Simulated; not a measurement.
In PBEsol in a plane-wave PAW code, CuCl in the zinc blende structure (F-43m) relaxes to a = 5.290 Å. Cu has 4 nearest neighbours from 2.29 Å (tetrahedral); Cl has 4 nearest neighbours from 2.29 Å (tetrahedral). Its formation energy from the elements is -0.37 eV/atom, with no fitted shifts.

It is gapped at this level: 0.55 eV (direct). The valence maximum lies at Γ and the conduction minimum at Γ. HSE06 on the same cell gives 2.45 eV. The electron mass is 0.20 mₑ (isotropic).

The bulk modulus is 62.9 GPa. The relaxed-ion elastic constants in GPa are C11 = 71.3, C12 = 58.7, C44 = 15.9. The elastic constants imply a Debye temperature near 201 K. Perturbation theory gives ε∞ = 5.59. Born charges are Cu +1.05, Cl -1.05 e.

Measured, for comparison: gap (eV) 3.39 [0 K or low temperature; 2 K; as given in arXiv:1206.3780] against 0.55; HSE06 2.45; a (Å) 5.409 [0 K or low temperature; extrapolated to low temperature; as given in arXiv:1206.3780] against 5.290; B₀ (GPa) 38.1 [temperature not stated; as given in Abhijith M. Gopakumar, M. K. Gupta, R. Mittal et al., Physical Chemistry Chemical Physics (2017), arXiv:1612.07068] against 62.9. The calculation is for a static lattice.

The cell was relaxed with PBEsol under the symmetry of its start. The run is not spin-polarised. The references are the lowest solids computed at this level, not always the standard phases (solids in place of the gases).

Potentials: the earlier of the program's two PAW sets. The files were generated under PBE; for other functionals the program regenerates the frozen cores, and for LDA and PBEsol the local potential too.
